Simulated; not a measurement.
# AlP2H (triplet): correlated methods under varied settings at a displaced geometry (v1)

Aim: run AlP2H (triplet) at one geometry under a spread of methods and options, and see what each costs and gives.

Program: an electronic-structure code, Gaussian basis. Level of theory: the settings change from run to run. These are calculated values, not measurements.

28 further runs of the same task are left out: 4 for a known fault of the program, 7 that didn't finish, 17 set aside as unsound or not needed.

## 1. The system

The geometry is a PBE0/def2-TZVP stationary point (not a proven minimum) with its atoms shifted at random (size 0.040 Å).

4 atoms, charge 0, spin multiplicity 3.

Atoms are counted from 1 here; the program's logs count them from 0.

Bond lengths: Al1–P2 2.259 Å, Al1–P3 2.285 Å, Al1–H4 1.546 Å, P2–P3 2.071 Å. Angles: P2–Al1–P3 54.2°, P2–Al1–H4 153.0°, P3–Al1–H4 152.7°, Al1–P2–P3 63.5°, Al1–P3–P2 62.2°.

Geometry (Å):

```xyz
4
charge 0, multiplicity 3
Al   -0.01532   -0.00909    1.37525
P    -0.01615    1.03953   -0.62521
P     0.03181   -1.03068   -0.66782
H    -0.07097   -0.02873    2.92053
```

## 2. HF/cc-pVDZ

Input file in.yaml:

```yaml
crystal:
  periodic: [false, false, false]
  atoms:
    - {symbol: Al, position_ang: [-0.015321, -0.009086, 1.375252]}
    - {symbol: P, position_ang: [-0.016154, 1.039525, -0.625212]}
    - {symbol: P, position_ang: [0.031810, -1.030676, -0.667823]}
    - {symbol: H, position_ang: [-0.070967, -0.028731, 2.920526]}
basis:
  gaussian: {orbitals: cc-pVDZ}
magnetization: {spin_polarized: false, initial_magnetization: 2}
hamiltonian: {xc: hf}
output: {orbitals: {seedname: orbitals}}
```

Launch:

```console
> dft run in.yaml --threads 1 --pin off --events-out ev --progress --plain --max-ram 2393MiB
```

Standard output:

```text
Functional definition: HF
  name "HF"
  cite "Fock, Z. Phys. 61, 126 (1930) doi:10.1007/BF01340294"
  parent pbe
  exchange = exact_x
  correlation = 0
608 factors; integrals over basis functions are off by at most 1.2e-3 eV
mean field evaluation 1: about -25140.5003 eV, gradient 1.2e1 eV
mean field evaluation 2: about -25140.5100 eV, gradient 1.2e1 eV
mean field evaluation 4: about -25141.3371 eV, gradient 1.9e0 eV
mean field evaluation 8: about -25141.3592 eV, gradient 2.3e-3 eV
mean field evaluation 16: about -25141.1073 eV, gradient 2.1e0 eV
mean field evaluation 32: about -25137.7609 eV, gradient 1.2e1 eV
mean field evaluation 64: about -25141.0896 eV, gradient 3.5e0 eV
mean field evaluation 96: about -25140.9355 eV, gradient 4.5e0 eV
mean field -25141.35921839 eV, -923.9279098506 hartree, gradient 1.8e-5 eV, S^2 2.000000; 0 other end points of the search recorded, 0 dependent functions left out
reference -25141.35921839 eV, -923.9279098506 hartree; 23, 21 occupied and 36, 38 virtual orbitals, 608 factors
Total energy: -25141.35921839 eV, -923.9279098506 hartree
```

It took 1.7 s on 1 thread of Arm Neoverse V2, shared host.

## 3. MRCISD+Q(relaxed)(2,6)/6-31G

Changes to in.yaml since step 2:

```diff
@@ -8,5 +8,5 @@
 basis:
-  gaussian: {orbitals: cc-pVDZ}
+  gaussian: {orbitals: 6-31G}
 magnetization: {spin_polarized: false, initial_magnetization: 2}
-hamiltonian: {xc: hf}
-output: {orbitals: {seedname: orbitals}}
+correlation: {method: fic_mrcisd_q_relaxed, electrons: outside_noble_gas, active_space: {window: {electrons: 2, orbitals: 6}, states: [{multiplicity: 3, weights: [1, 0.5, 1]}], root: 1}}
+scf: {lower_state_search: off}
```

The command is unchanged.

Standard output (excerpt; [...] marks lines left out):

```text
Functional definition: HF
  name "HF"
  cite "Fock, Z. Phys. 61, 126 (1930) doi:10.1007/BF01340294"
  parent pbe
[...]
834 factors; integrals over basis functions are off by at most 9.0e-8 eV
[...]
mean field -25137.22488348 eV, -923.7759758449 hartree, gradient 2.6e-6 eV, S^2 2.000000; 0 other end points of the search recorded, 0 dependent functions left out
reference -25137.22488348 eV, -923.7759758449 hartree; 23, 21 occupied and 18, 20 virtual orbitals, 834 factors
state -25137.10571298 eV, -923.7715964098 hartree
state -25135.03885976 eV, -923.6956409548 hartree
state -25134.40130739 eV, -923.6722113373 hartree
contracted CI cycle   1: correlation -0.00000000 eV, -0.0000000000 hartree, residual 1.26e1 eV
contracted CI cycle   2: correlation -3.77262929 eV, -0.1386415691 hartree, residual 2.87e0 eV
[...]
contracted CI cycle  11: correlation -4.39268555 eV, -0.1614282165 hartree, residual 3.22e-3 eV
contracted CI cycle  12: correlation -4.39268596 eV, -0.1614282315 hartree, residual 1.48e-3 eV
contracted CI cycle  13: correlation -4.39268614 eV, -0.1614282381 hartree, residual 1.61e-3 eV
contracted CI cycle  14: correlation -4.39268643 eV, -0.1614282489 hartree, residual 2.33e-3 eV
contracted CI cycle  15: correlation -4.39268735 eV, -0.1614282827 hartree, residual 4.61e-3 eV
contracted CI cycle  16: correlation -4.39268910 eV, -0.1614283470 hartree, residual 4.45e-3 eV
contracted CI cycle  17: correlation -4.39269015 eV, -0.1614283856 hartree, residual 2.81e-3 eV
contracted CI cycle  18: correlation -4.39269047 eV, -0.1614283973 hartree, residual 1.32e-3 eV
state -25134.40130739 eV, -923.6722113373 hartree; corrected -25139.40722324 eV, -923.8561753520 hartree
Total energy: -25140.22036693 eV, -923.8860578312 hartree
Checks for a lower state left out: stability, starts, cluster_reference, orbital_swaps, neighbouring_geometries, increment
```

It took 4 s on 1 thread of Arm Neoverse V2, shared host.

From the report: 36 determinants; active occupations (of the averaged states) 0.97, 0.41, 0.39, 0.21, 0.01, 0.00.

## 4. CCSD(T)/6-31G

Changes to in.yaml since step 3:

```diff
@@ -10,3 +10,6 @@
 magnetization: {spin_polarized: false, initial_magnetization: 2}
-correlation: {method: fic_mrcisd_q_relaxed, electrons: outside_noble_gas, active_space: {window: {electrons: 2, orbitals: 6}, states: [{multiplicity: 3, weights: [1, 0.5, 1]}], root: 1}}
+hamiltonian: {xc: {name: B3LYP}}
+correlation: {method: ccsd_t, electrons: outside_noble_gas}
+accuracy: high
 scf: {lower_state_search: off}
+output: {forces: true}
```

Launched as before.

Standard output (excerpt; [...] marks lines left out):

```text
Functional definition: B3LYP
  name "B3LYP"
  cite "Stephens, Devlin, Chabalowski & Frisch, J. Phys. Chem. 98, 11623 (1994) doi:10.1021/j100096a001"
  cite "Becke, Phys. Rev. A 38, 3098 (1988) doi:10.1103/PhysRevA.38.3098"
  cite "Lee, Yang & Parr, Phys. Rev. B 37, 785 (1988) doi:10.1103/PhysRevB.37.785"
  cite "Vosko, Wilk & Nusair, Can. J. Phys. 58, 1200 (1980) doi:10.1139/p80-159"
[...]
894 factors; integrals over basis functions are off by at most 3.9e-9 eV
[...]
mean field -25186.98662863 eV, -925.6046862495 hartree, gradient 3.7e-8 eV, S^2 2.000000; 0 other end points of the search recorded, 0 dependent functions left out
15 core orbitals not correlated: weight in the atoms' cores, before any rotation towards them, 1.000 or more for the frozen orbitals, at most 0.000 for the correlated occupied ones
reference -25136.87184145 eV, -923.7630017895 hartree; 8, 6 occupied and 18, 20 virtual orbitals, 894 factors
second order -3.95508355 eV of doubles, -0.30137282 eV of singles
cycle   1  -4.33024267 eV  change   -8.3e-2 eV  update   8.0e-2
[...]
cycle  28  -4.55964938 eV  change  -3.9e-10 eV  update   1.0e-9
perturbative correction -0.18573912 eV, -0.0068257867 hartree
[...]
Total energy: -25141.61722994 eV, -923.9373916001 hartree
Atom 0 at    -0.015321    -0.009086     1.375252 Å, force    -0.028132    -0.064286     1.215180 eV/Å
Atom 1 at    -0.016154     1.039525    -0.625212 Å, force    -0.095047     4.957462    -0.952006 eV/Å
Atom 2 at     0.031810    -1.030676    -0.667823 Å, force     0.130408    -4.873711    -1.001219 eV/Å
Atom 3 at    -0.070967    -0.028731     2.920526 Å, force    -0.007228    -0.019465     0.738044 eV/Å
Dipole moment:    -0.001594    -0.003363     0.587539 e Å
Checks for a lower state left out: starts, cluster_reference, orbital_swaps, neighbouring_geometries, increment
```

Wall time 17 s (1 thread of Arm Neoverse V2, shared host).

From the report: correlation -4.7454 eV; T1 0.023; largest double amplitude 0.07. The orbitals are Kohn-Sham ones, so correlation energy and T1 don't compare with those on Hartree-Fock orbitals.

## 5. BCCD(T) on UHF/STO-3G

Input file in.yaml:

```yaml
crystal:
  periodic: [false, false, false]
  atoms:
    - {symbol: Al, position_ang: [-0.015321, -0.009086, 1.375252]}
    - {symbol: P, position_ang: [-0.016154, 1.039525, -0.625212]}
    - {symbol: P, position_ang: [0.031810, -1.030676, -0.667823]}
    - {symbol: H, position_ang: [-0.070967, -0.028731, 2.920526]}
basis:
  gaussian: {orbitals: STO-3G}
magnetization: {spin_polarized: true, initial_magnetization: 2}
correlation: {method: bccd_t, electrons: all}
scf: {lower_state_search: light}
```

The command is unchanged.

Standard output (excerpt; [...] marks lines left out):

```text
Functional definition: HF
  name "HF"
  cite "Fock, Z. Phys. 61, 126 (1930) doi:10.1007/BF01340294"
  parent pbe
[...]
300 factors; integrals over basis functions are off by at most 3.1e-5 eV
[...]
mean field -24852.48475611 eV, -913.3119691680 hartree, gradient 1.8e-6 eV, S^2 2.105009; 8 other end points of the search recorded, 0 dependent functions left out
determinant -24852.48475611 eV, -913.3119691680 hartree, with singles and doubles -24855.99919111 eV, -913.4411222719 hartree
determinant -24852.00894539 eV, -913.2944834463 hartree, with singles and doubles -24854.90215152 eV, -913.4008068107 hartree
determinant -24850.61745152 eV, -913.2433469899 hartree, with singles and doubles -24854.03636810 eV, -913.3689898568 hartree
determinant -24849.14921502 eV, -913.1893902939 hartree, with singles and doubles -24853.77448077 eV, -913.3593656749 hartree
reference -24852.48475611 eV, -913.3119691680 hartree; 23, 21 occupied and 5, 7 virtual orbitals, 300 factors
second order -2.88354635 eV of doubles, -0.00000000 eV of singles
cycle   1  -3.48620560 eV  change    2.8e-2 eV  update   1.3e-2
[...]
cycle   8  -3.48197492 eV  change   -3.5e-5 eV  update   5.4e-5
perturbative correction -0.17185832 eV, -0.0063156770 hartree
Total energy: -24856.13858936 eV, -913.4462450632 hartree
```

Wall time 3.2 s (1 thread of Arm Neoverse V2, shared host).

From the report: ⟨S²⟩ of the determinant 2.105 (pure triplet: 2.00); correlation -3.6538 eV; largest double amplitude 0.07.

## 6. BCCD on ROHF/cc-pVDZ

Changes to in.yaml since step 5:

```diff
@@ -8,5 +8,4 @@
 basis:
-  gaussian: {orbitals: STO-3G}
-magnetization: {spin_polarized: true, initial_magnetization: 2}
-correlation: {method: bccd_t, electrons: all}
-scf: {lower_state_search: light}
+  gaussian: {orbitals: cc-pVDZ, point_charges: [{charge: -1.00, position_ang: [3.453, 0.091, -0.922]}]}
+magnetization: {spin_polarized: false, initial_magnetization: 2}
+correlation: {method: bccd, electrons: outside_noble_gas, diis_vectors: 2}
```

Launched as before.

Standard output (excerpt; [...] marks lines left out):

```text
Functional definition: HF
  name "HF"
  cite "Fock, Z. Phys. 61, 126 (1930) doi:10.1007/BF01340294"
  parent pbe
[...]
608 factors; integrals over basis functions are off by at most 1.2e-3 eV
[...]
mean field -25141.35814294 eV, -923.9278703283 hartree, gradient 2.7e-6 eV, S^2 2.000000; 14 other end points of the search recorded, 0 dependent functions left out
[...]
determinant -25141.35814294 eV, -923.9278703283 hartree, with singles and doubles -25149.72052304 eV, -924.2351821289 hartree
determinant -25140.76473308 eV, -923.9060629182 hartree, with singles and doubles -25148.49336865 eV, -924.1900850370 hartree
determinant -25139.83537269 eV, -923.8719095539 hartree, with singles and doubles -25148.46506776 eV, -924.1890449984 hartree
determinant -25139.51309440 eV, -923.8600660451 hartree, with singles and doubles -25147.88964998 eV, -924.1678987848 hartree
determinant -25139.01854157 eV, -923.8418915640 hartree, with singles and doubles -25147.79157893 eV, -924.1642947404 hartree
determinant -25138.65041966 eV, -923.8283633332 hartree, with singles and doubles -25146.54221854 eV, -924.1183815928 hartree
determinant -25138.02835565 eV, -923.8055029026 hartree, with singles and doubles -25146.59026197 eV, -924.1201471564 hartree
15 core orbitals not correlated: weight in the atoms' cores, before any rotation towards them, 1.000 or more for the frozen orbitals, at most 0.000 for the correlated occupied ones
reference -25141.35814294 eV, -923.9278703283 hartree; 8, 6 occupied and 36, 38 virtual orbitals, 608 factors
second order -7.51360824 eV of doubles, -0.15245708 eV of singles
cycle   1  -8.36082974 eV  change    1.6e-3 eV  update   9.6e-3
[...]
cycle  17  -8.36066764 eV  change   -1.2e-6 eV  update   1.5e-5
Total energy: -25149.71881058 eV, -924.2351191971 hartree
```

Run time: 12 s. Hardware: 1 thread of Arm Neoverse V2, shared host.

From the report: correlation -8.3607 eV; largest double amplitude 0.05.

## 7. MRCISD+Q(relaxed)(4,7)/6-31G

Input file in.yaml:

```yaml
crystal:
  periodic: [false, false, false]
  atoms:
    - {symbol: Al, position_ang: [-0.015321, -0.009086, 1.375252]}
    - {symbol: P, position_ang: [-0.016154, 1.039525, -0.625212]}
    - {symbol: P, position_ang: [0.031810, -1.030676, -0.667823]}
    - {symbol: H, position_ang: [-0.070967, -0.028731, 2.920526]}
basis:
  gaussian: {orbitals: 6-31G}
magnetization: {spin_polarized: false, initial_magnetization: 2}
hamiltonian: {pseudopotentials: {relativity: none}}
correlation: {method: fic_mrcisd_q_relaxed, electrons: outside_noble_gas, active_space: {window: {electrons: 4, orbitals: 7}}}
```

Same command.

Standard output (excerpt; [...] marks lines left out):

```text
Functional definition: HF
  name "HF"
  cite "Fock, Z. Phys. 61, 126 (1930) doi:10.1007/BF01340294"
  parent pbe
[...]
450 factors; integrals over basis functions are off by at most 1.4e-4 eV
[...]
mean field -25137.22458104 eV, -923.7759647305 hartree, gradient 2.6e-6 eV, S^2 2.000000; 6 other end points of the search recorded, 0 dependent functions left out
reference -25137.22458104 eV, -923.7759647305 hartree; 23, 21 occupied and 18, 20 virtual orbitals, 450 factors
state -25137.79548837 eV, -923.7969451878 hartree
contracted CI cycle   1: correlation -0.00000000 eV, -0.0000000000 hartree, residual 1.17e1 eV
contracted CI cycle   2: correlation -3.20068079 eV, -0.1176228495 hartree, residual 3.12e0 eV
contracted CI cycle   3: correlation -3.47051132 eV, -0.1275389387 hartree, residual 1.23e0 eV
contracted CI cycle   4: correlation -3.51358424 eV, -0.1291218393 hartree, residual 5.41e-1 eV
contracted CI cycle   5: correlation -3.52248324 eV, -0.1294488713 hartree, residual 2.42e-1 eV
contracted CI cycle   6: correlation -3.52437707 eV, -0.1295184684 hartree, residual 1.08e-1 eV
contracted CI cycle   7: correlation -3.52474162 eV, -0.1295318654 hartree, residual 4.78e-2 eV
contracted CI cycle   8: correlation -3.52480927 eV, -0.1295343515 hartree, residual 2.03e-2 eV
contracted CI cycle   9: correlation -3.52482217 eV, -0.1295348254 hartree, residual 8.77e-3 eV
contracted CI cycle  10: correlation -3.52482448 eV, -0.1295349103 hartree, residual 3.66e-3 eV
contracted CI cycle  11: correlation -3.52482489 eV, -0.1295349255 hartree, residual 1.57e-3 eV
state -25137.79548837 eV, -923.7969451878 hartree; corrected -25141.71025015 eV, -923.9408100298 hartree
Total energy: -25141.71025015 eV, -923.9408100298 hartree
```

Wall time 4.2 s (1 thread of Arm Neoverse V2, shared host).

From the report: 441 determinants; active occupations 1.96, 1.00, 0.99, 0.02, 0.01, 0.01, 0.00.

## 8. All runs side by side

Where basis and cores are those of an earlier UCCSDT(Q)/cc-pVDZ run (-25150.1646 eV), and the state is the same kind, the miss against it is given.

```
                                                      level         correlated  functions  energy (eV)  from UCCSDT(Q) (meV)   time
                                                 HF/cc-pVDZ                            59  -25141.3592                8805.4  1.7 s
MRCISD+Q(relaxed)(2,6)/6-31G (excited root 1 of an average)  outside noble gas         41  -25140.2204                          4 s
                          CCSD(T)/6-31G (on B3LYP orbitals)  outside noble gas         41  -25141.6172                         17 s
                                      BCCD(T) on UHF/STO-3G                all         28  -24856.1386                        3.2 s
               BCCD on ROHF/cc-pVDZ (beside a point charge)  outside noble gas         59  -25149.7188                         12 s
                               MRCISD+Q(relaxed)(4,7)/6-31G  outside noble gas         41  -25141.7103                        4.2 s
```

## 9. Summary of results

| quantity | value |
| --- | --- |
| runs | 6 |
| quickest | HF/cc-pVDZ, 1.7 s |
| slowest | CCSD(T)/6-31G (on B3LYP orbitals), 17 s |

In words: Total energies in different bases, with other cores or another treatment of relativity can't be set against each other. CCSD(T)/6-31G (on B3LYP orbitals) took 10 times as long as HF/cc-pVDZ; the jobs differ in more than the method. Hartree-Fock, CASSCF and CASCI lack dynamic correlation by design.
